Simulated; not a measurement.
**One shape, several levels: AlCl (aluminium monochloride)**

Wanted: a comparison of 6 runs (B2PLYP/aug-cc-pVTZ, BLYP/aug-cc-pVTZ, HSE06/aug-cc-pVTZ, PBE-QIDH/aug-cc-pVTZ, r2SCAN/aug-cc-pVTZ, wB97X/aug-cc-pVTZ) of AlCl (aluminium monochloride). 

The calculation is run with an electronic-structure code.

**What is known from experiment.**

For the free AlCl molecule, ultraviolet absorption in laser-ablated gas cooled by helium puts the A¹Π(v′=0) ← X¹Σ⁺(v=0) Q branch of Al³⁵Cl, a peak of overlapping lines, at 38237.4877 ± 0.0005 cm⁻¹ [1]. Laser-induced fluorescence in a cryogenic buffer-gas beam used the same Q transitions, at a nominal wavelength of 261.5 nm [2]. A Dunham fit to the absorption data, which cover only the 0–0 and 1–1 bands, gives a minimum-to-minimum energy Tₑ of 38253.22 ± 0.02 cm⁻¹ [1]. The Q-branch peak lies about 16 cm⁻¹ below this, chiefly because the zero-point energy is smaller in the A state.

For the A state, the fit gives harmonic frequencies ωₑ of 452.54 ± 0.05 cm⁻¹ (Al³⁵Cl) and 447.19 ± 0.05 cm⁻¹ (Al³⁷Cl) [1]; anharmonicity puts the fundamentals about 11 cm⁻¹ lower. The rotational constants Bₑ are 0.24535 ± 0.00002 and 0.23958 ± 0.00002 cm⁻¹, respectively [1]. The equilibrium bond length is reported as 2.1220 Å [1], but Bₑ implies a bond about 0.002 Å longer, so the third decimal is doubtful.

For the a³Π₁ state, two experimental Tₑ values quoted from earlier work are 24593.84 and 24855.46 cm⁻¹ [1]. Their difference is close to the zero-point energy of the triplet state, so the higher value may refer to its v=0 level, counted from the ground-state minimum, rather than to its own minimum. The same two experiments give a³Π₁–a³Π₀ splittings of 65.84 and 62.36 cm⁻¹, and a³Π₂–a³Π₁ splittings of 64.16 and 64.29 cm⁻¹ [1]; the spread is thus much larger for the lower interval.

Sources

[1] "Spectroscopy on the $A^1\Pi \leftarrow X^1\Sigma^+$ Transition of Buffer-Gas Cooled AlCl" (2021, arXiv:2105.01211)
[2] "Low Duty Cycle Pulsed UV Technique for Spectroscopy of Aluminum Monochloride" (2024, arXiv:2406.03483)

The runs below aren't set against these values.

## (1) The system as given

AlCl has 2 atoms, charge 0, and is taken as a singlet. As SMILES, `[Al][Cl]`. The start is not the relaxed shape.

## (2) The energy at B2PLYP/aug-cc-pVTZ (run 1)

The input, in.yaml:

```yaml
crystal:
  periodic: [false, false, false]
  atoms:
    - {symbol: Al, position_ang: [0.000000, 0.000000, -1.065087]}
    - {symbol: Cl, position_ang: [0.000000, 0.000000, 2.130113]}
basis:
  gaussian: {orbitals: aug-cc-pVTZ}
hamiltonian: {xc: {name: B2PLYP}}
correlation: {frozen_orbitals: {Al: 5, Cl: 5}}
accuracy: high
output: {orbitals: {seedname: orbitals}}
```

Run with:

```sh
$ dft run in.yaml --threads 1 --pin off --max-ram 3480MiB --events-out events.jsonl --progress --plain --runs-dir runs
```

The log of the run:

```text
Warning: RAYON_NUM_THREADS=1 ignored (pool sized by the plan → 1); use --threads N
Functional definition: B2PLYP
  name "B2PLYP"
  parameter a = 0.53
  parameter c = 0.27
  exchange = (1 - a)*b88_x + a*exact_x
  correlation = (1 - c)*lyp_c + c*(mp2_os + mp2_ss)
1301 factors; integrals over basis functions are off by at most 3.5e-9 eV
mean field evaluation 1: about -19109.1195 eV, gradient 2.1e1 eV
mean field evaluation 2: about -19109.1205 eV, gradient 2.1e1 eV
mean field evaluation 4: about -19111.0546 eV, gradient 2.0e0 eV
mean field evaluation 8: about -19111.0800 eV, gradient 6.5e-2 eV
mean field evaluation 16: about -19111.0801 eV, gradient 1.9e-5 eV
mean field -19111.08008737 eV, -702.3192392556 hartree, gradient 2.9e-8 eV, S^2 0.000000; 0 other end points of the search recorded, 0 dependent functions left out
10 core orbitals not correlated: weight in the atoms' cores, before any rotation towards them, 1.000 or more for the frozen orbitals, at most 0.000 for the correlated occupied ones
reference -19111.08010687 eV, -702.3192399720 hartree; 5, 5 occupied and 85, 85 virtual orbitals, 1301 factors
second order -8.24986355 eV of doubles, -0.00000000 eV of singles
Total energy: -19113.30757003 eV, -702.4010977333 hartree
```

Run time: 5.7 s. Hardware: 1 thread of AMD EPYC 7R13 (Zen 3), shared host; peak memory 0.27 GiB.

## (3) A single-point energy at BLYP/aug-cc-pVTZ (run 2)

The input, run.yaml:

```yaml
crystal:
  periodic: [false, false, false]
  atoms:
    - symbol: Al
      position_ang: [0.000000, 0.000000, -1.065087]
    - symbol: Cl
      position_ang: [0.000000, 0.000000, 2.130113]
basis:
  gaussian: {orbitals: aug-cc-pVTZ}
output: {orbitals: {seedname: orbitals}}
hamiltonian: {xc: {name: BLYP}}
accuracy: high
```

Run with:

```sh
$ dft run run.yaml --threads 1 --pin off --max-ram 3480MiB --events-out events.jsonl --progress --plain --runs-dir runs
```

The log of the run:

```text
Warning: RAYON_NUM_THREADS=1 ignored (pool sized by the plan → 1); use --threads N
Functional definition: BLYP
  name "BLYP"
  parameter beta = 0.0042
  parameter a = 0.04918
  parameter b = 0.132
  parameter c = 0.2533
  parameter d = 0.349
  exchange = b88_x(beta = beta)
  correlation = lyp_c(a = a, b = b, c = c, d = d)
1301 factors; integrals over basis functions are off by at most 3.5e-9 eV
mean field evaluation 1: about -19117.5692 eV, gradient 2.6e1 eV
mean field evaluation 2: about -18931.2603 eV, gradient 1.3e2 eV
mean field evaluation 4: about -19119.3550 eV, gradient 1.4e1 eV
mean field evaluation 8: about -19120.2670 eV, gradient 6.2e-1 eV
mean field evaluation 16: about -19120.2669 eV, gradient 1.9e-4 eV
mean field -19120.26694729 eV, -702.6568501303 hartree, gradient 7.3e-9 eV, S^2 0.000000; 0 other end points of the search recorded, 0 dependent functions left out
reference -19120.26698623 eV, -702.6568515614 hartree; 15, 15 occupied and 85, 85 virtual orbitals, 1301 factors
Total energy: -19120.26698623 eV, -702.6568515614 hartree
```

Run time: 3.9 s. Hardware: 1 thread of AMD EPYC 7R13 (Zen 3), shared host; peak memory 0.2 GiB.

## (4) A single-point energy at HSE06/aug-cc-pVTZ (run 3)

The input, run.yaml:

```yaml
crystal:
  periodic: [false, false, false]
  atoms:
    - {symbol: Al, position_ang: [0.000000, 0.000000, -1.065087]}
    - {symbol: Cl, position_ang: [0.000000, 0.000000, 2.130113]}
basis:
  gaussian:
    orbitals: aug-cc-pVTZ
hamiltonian:
  xc: hse06
accuracy: high
output: {orbitals: {seedname: orbitals}}
```

Run with:

```sh
$ dft run run.yaml --threads 1 --pin off --max-ram 3480MiB --events-out events.jsonl --progress --plain --runs-dir runs
```

The log of the run:

```text
Warning: RAYON_NUM_THREADS=1 ignored (pool sized by the plan → 1); use --threads N
Functional definition: HSE06
  name "HSE06"
  parameter a = 0.25
  parameter omega = 0.11/bohr
  exchange = pbe_x - a*pbe_x_sr(omega) + a*exact_x_sr(omega)
  correlation = pbe_c
1301 factors; integrals over basis functions are off by at most 3.5e-9 eV
149 factors; integrals over basis functions are off by at most 1.5e-9 eV
mean field evaluation 1: about -19109.8623 eV, gradient 2.3e1 eV
mean field evaluation 2: about -18947.9713 eV, gradient 1.4e2 eV
mean field evaluation 4: about -19112.0812 eV, gradient 4.0e0 eV
mean field evaluation 8: about -19112.1568 eV, gradient 8.9e-1 eV
mean field evaluation 16: about -19112.1601 eV, gradient 7.6e-6 eV
mean field -19112.16005543 eV, -702.3589273496 hartree, gradient 1.9e-8 eV, S^2 0.000000; 0 other end points of the search recorded, 0 dependent functions left out
reference -19112.16005880 eV, -702.3589274734 hartree; 15, 15 occupied and 85, 85 virtual orbitals, 1301 factors
Total energy: -19112.16005880 eV, -702.3589274734 hartree
```

Wall time 4.2 s (1 thread of AMD EPYC 7R13 (Zen 3), shared host); peak memory 0.24 GiB.

Runs 4 to 5 aren't shown in full; the table further down has their settings and results.

## (5) A single-point energy at wB97X/aug-cc-pVTZ (run 6)

The input, input.yaml:

```yaml
crystal:
  periodic: [false, false, false]
  atoms:
    - {symbol: Al, position_ang: [0.000000, 0.000000, -1.065087]}
    - {symbol: Cl, position_ang: [0.000000, 0.000000, 2.130113]}
basis:
  gaussian:
    orbitals: aug-cc-pVTZ
hamiltonian:
  xc: {name: wB97X}
accuracy: high
output: {orbitals: {seedname: orbitals}}
```

Run with:

```sh
$ dft run input.yaml --threads 1 --pin off --max-ram 3480MiB --events-out events.jsonl --progress --plain --runs-dir runs
```

The log of the run, cut to the lines that bear on the results:

```text
Warning: RAYON_NUM_THREADS=1 ignored (pool sized by the plan → 1); use --threads N
Functional definition: wB97X
  name "wB97X"
[...]
      + exact_x_lr(omega)
[...]
      + integral(e_c_pw_opposite_spin*poly(b97_u_opposite, 1, cos1, cos2, cos3, cos4))
1301 factors; integrals over basis functions are off by at most 3.5e-9 eV
446 factors; integrals over basis functions are off by at most 2.3e-9 eV
[...]
mean field -19119.40933666 eV, -702.6253335210 hartree, gradient 4.2e-8 eV, S^2 0.000000; 0 other end points of the search recorded, 0 dependent functions left out
reference -19119.40933206 eV, -702.6253333522 hartree; 15, 15 occupied and 85, 85 virtual orbitals, 1301 factors
Total energy: -19119.40933206 eV, -702.6253333522 hartree
```

It took 13 s on 1 thread of AMD EPYC 7R13 (Zen 3), shared host; peak memory 0.38 GiB.

## (6) All runs side by side

```tsv
run	level	frozen core orbitals	energy (Eh)	HOMO energy (eV)	LUMO energy (eV)	HOMO–LUMO gap (eV)	wall time
1	B2PLYP/aug-cc-pVTZ	10	-702.401098	-7.69	-2.18	5.51	5.7 s
2	BLYP/aug-cc-pVTZ	–	-702.656852	-5.45	-3.64	1.81	3.9 s
3	HSE06/aug-cc-pVTZ	–	-702.358927	-6.34	-3.50	2.84	4.2 s
4	PBE-QIDH/aug-cc-pVTZ	10	-702.196910	-8.59	-1.80	6.79	5.1 s
5	r2SCAN/aug-cc-pVTZ	–	-702.575470	-5.84	-3.66	2.18	7.2 s
6	wB97X/aug-cc-pVTZ	–	-702.625333	-8.97	-1.31	7.66	13 s
```

## (7) Results

| quantity | value |
| --- | --- |
| run 6: total energy | -702.62533 Eh |
| run 6: HOMO energy | -8.97 eV |
| run 6: LUMO energy | -1.31 eV |
| run 6: HOMO–LUMO gap | 7.66 eV |

In words: The HOMO–LUMO gap runs from 1.81 eV (BLYP/aug-cc-pVTZ) to 7.66 eV (wB97X/aug-cc-pVTZ). Totals of different functionals can't be ranked against each other. All runs together took 39 s, the longest 13 s.
